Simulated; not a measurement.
# CH2Al (quartet): one geometry, many settings at scale of all distances = 1.508, part 2 of 2

Gaussian basis; the settings change from run to run. The steps go on from the part before.

## Step 10: CCSD(T) on ROHF/6-31G

Input file in.yaml:

```yaml
crystal:
  periodic: [false, false, false]
  atoms:
    - {symbol: Al, position_ang: [0.000000, 0.000000, 1.048117]}
    - {symbol: C, position_ang: [0.000000, 0.000000, -1.889168]}
    - {symbol: H, position_ang: [0.000000, 1.381786, -2.772781]}
    - {symbol: H, position_ang: [0.000000, -1.381786, -2.772780]}
basis:
  gaussian: {orbitals: 6-31G}
magnetization: {spin_polarized: false, initial_magnetization: 3}
correlation: {method: ccsd_t, electrons: all, diis_vectors: 1}
```

Run with:

```bash
$ dft run in.yaml --threads 1 --pin off --events-out ev --progress --plain --max-ram 2393MiB
```

Standard output:

```text
Functional definition: HF
  name "HF"
  cite "Fock, Z. Phys. 61, 126 (1930) doi:10.1007/BF01340294"
  parent pbe
  exchange = exact_x
  correlation = 0
329 factors; integrals over basis functions are off by at most 2.9e-4 eV
mean field evaluation 1: about -7633.1157 eV, gradient 6.1e0 eV
mean field evaluation 2: about -7633.1175 eV, gradient 6.1e0 eV
mean field evaluation 4: about -7634.2590 eV, gradient 1.8e0 eV
mean field evaluation 8: about -7634.4593 eV, gradient 2.1e-1 eV
mean field evaluation 16: about -7634.4596 eV, gradient 1.8e-3 eV
mean field evaluation 32: about -7634.7259 eV, gradient 6.8e-1 eV
mean field evaluation 64: about -7634.0905 eV, gradient 3.3e0 eV
mean field evaluation 96: about -7634.4596 eV, gradient 9.7e-7 eV
mean field evaluation 128: about -7634.9678 eV, gradient 2.3e-1 eV
mean field evaluation 160: about -7634.4596 eV, gradient 5.9e-4 eV
mean field evaluation 192: about -7634.9334 eV, gradient 1.5e-1 eV
mean field evaluation 224: about -7631.6479 eV, gradient 5.6e-2 eV
mean field evaluation 256: about -7632.1602 eV, gradient 1.6e0 eV
mean field evaluation 288: about -7632.6774 eV, gradient 2.1e-1 eV
mean field evaluation 320: about -7630.9184 eV, gradient 6.2e0 eV
mean field evaluation 352: about -7631.8051 eV, gradient 4.6e-4 eV
mean field evaluation 384: about -7631.5049 eV, gradient 1.5e0 eV
mean field evaluation 416: about -7632.0933 eV, gradient 3.4e-2 eV
mean field evaluation 448: about -7632.6779 eV, gradient 3.9e-2 eV
mean field evaluation 480: about -7631.5754 eV, gradient 3.9e-1 eV
mean field evaluation 512: about -7634.9018 eV, gradient 3.6e0 eV
mean field evaluation 544: about -7631.6479 eV, gradient 3.1e-2 eV
mean field evaluation 576: about -7632.6779 eV, gradient 2.9e-3 eV
mean field evaluation 608: about -7632.0154 eV, gradient 1.8e0 eV
mean field evaluation 640: about -7630.8130 eV, gradient 1.3e-1 eV
mean field evaluation 672: about -7629.6667 eV, gradient 5.7e0 eV
mean field evaluation 704: about -7630.3023 eV, gradient 9.7e-3 eV
mean field evaluation 736: about -7631.6480 eV, gradient 6.5e-4 eV
mean field evaluation 768: about -7630.6801 eV, gradient 5.4e0 eV
mean field evaluation 800: about -7632.4864 eV, gradient 3.4e-3 eV
mean field evaluation 832: about -7630.8133 eV, gradient 1.5e-2 eV
mean field evaluation 864: about -7632.5822 eV, gradient 4.9e-1 eV
mean field -7635.00049047 eV, -280.5810928355 hartree, gradient 4.0e-8 eV, S^2 3.750000; 26 other end points of the search recorded, 0 dependent functions left out
mean field evaluation 896: about -7634.1798 eV, gradient 2.3e0 eV
mean field evaluation 928: about -7635.0987 eV, gradient 4.5e-2 eV
mean field evaluation 960: about -7635.1776 eV, gradient 3.9e-2 eV
mean field evaluation 992: about -7635.0763 eV, gradient 5.5e-1 eV
mean field evaluation 1024: about -7635.0897 eV, gradient 1.2e-1 eV
determinant -7635.00049047 eV, -280.5810928355 hartree, with singles and doubles -7638.94276496 eV, -280.7259687508 hartree
determinant -7634.93364816 eV, -280.5786364260 hartree, with singles and doubles -7638.85559015 eV, -280.7227651359 hartree
determinant -7634.45959796 eV, -280.5612154026 hartree, with singles and doubles -7638.37529224 eV, -280.7051145129 hartree
determinant -7632.67791284 eV, -280.4957396818 hartree, with singles and doubles -7636.35777334 eV, -280.6309720612 hartree
determinant -7632.56672448 eV, -280.4916535851 hartree, with singles and doubles -7637.06602278 eV, -280.6569997478 hartree
determinant -7632.48642157 eV, -280.4887025077 hartree, with singles and doubles -7636.54899152 eV, -280.6379991997 hartree
determinant -7632.09330656 eV, -280.4742557974 hartree, with singles and doubles -7636.25954739 eV, -280.6273623241 hartree
determinant -7631.96862216 eV, -280.4696737302 hartree, with singles and doubles -7636.09552549 eV, -280.6213346303 hartree
determinant -7631.80513939 eV, -280.4636658494 hartree, with singles and doubles -7635.69529193 eV, -280.6066263182 hartree
determinant -7631.72809011 eV, -280.4608343404 hartree, with singles and doubles -7636.14814692 eV, -280.6232684321 hartree
determinant -7631.68486570 eV, -280.4592458727 hartree, with singles and doubles -7635.66995413 eV, -280.6056951715 hartree
determinant -7631.64795530 eV, -280.4578894406 hartree, with singles and doubles -7635.99298264 eV, -280.6175662502 hartree
determinant -7631.57556751 eV, -280.4552292385 hartree, with singles and doubles -7635.86198260 eV, -280.6127520873 hartree
determinant -7635.00049047 eV, -280.5810928355 hartree, with singles and doubles -7638.94309045 eV, -280.7259807124 hartree
determinant -7634.93364816 eV, -280.5786364260 hartree, with singles and doubles -7638.85516585 eV, -280.7227495431 hartree
reference -7635.00049047 eV, -280.5810928355 hartree; 12, 9 occupied and 14, 17 virtual orbitals, 329 factors
second order -2.72213616 eV of doubles, -0.04217790 eV of singles
cycle   1  -3.94260022 eV  change   -2.4e-7 eV  update   2.7e-6
perturbative correction -0.11367670 eV, -0.0041775416 hartree
Total energy: -7639.05676739 eV, -280.7301582629 hartree
```

Run time: 2.9 s. Hardware: 1 thread of Intel Xeon 6975P-C, shared host.

From the report: correlation -4.0563 eV; T1 0.023; largest double amplitude 0.10.

## Step 11: All runs side by side

Where basis and cores are those of an earlier FCI/6-31G run (-7638.9974 eV), and the state is the same kind, the miss against it is given. † marks a result that the program doubts.

```
                                             level         correlated  functions  energy (eV)  from FCI (meV)    time
NEVPT2(3,9)/def2-mTZVP (lowest root of an average)            valence         47   -7639.4182                     4 s
                             MRCISD+Q(3,4)/6-31G †  outside noble gas         26   -7638.9989            -1.4  0.93 s
                CCSDT(Q)/6-31G (on B3LYP orbitals)  outside noble gas         26   -7638.9457            51.7     7 s
CASSCF(7,8)/6-31G (excited root 1 of an average) †                            26   -7636.4972                     7 s
                                          HF/6-31G                            26   -7635.0005          3996.9   0.3 s
                          NEVPT4(SD)(3,6)/STO-3G †  outside noble gas         16   -7542.2819                  0.78 s
                           NEVPT4(SD)(3,4)/6-31G †            valence         26   -7638.6235                  0.84 s
                                 MP2 on ROHF/6-31G            valence         26   -7637.6443          1353.2   1.1 s
                             CCSD(T) on ROHF/6-31G                all         26   -7639.0568                   2.9 s
```

## Step 12: Results

The summary covers parts 1 to 2.

| quantity | value |
| --- | --- |
| runs | 9 |
| quickest | HF/6-31G, 0.3 s |
| slowest | CCSDT(Q)/6-31G (on B3LYP orbitals), 7 s |

In words: Total energies in different bases, with other cores or another treatment of relativity can't be set against each other. CCSDT(Q)/6-31G (on B3LYP orbitals) took 23 times as long as HF/6-31G; the jobs differ in more than the method. Among the correlated runs with a miss given, it spans -1 to +1353 meV. Hartree-Fock, CASSCF and CASCI lack dynamic correlation by design. Cores frozen from Kohn-Sham orbitals shift the total energy.
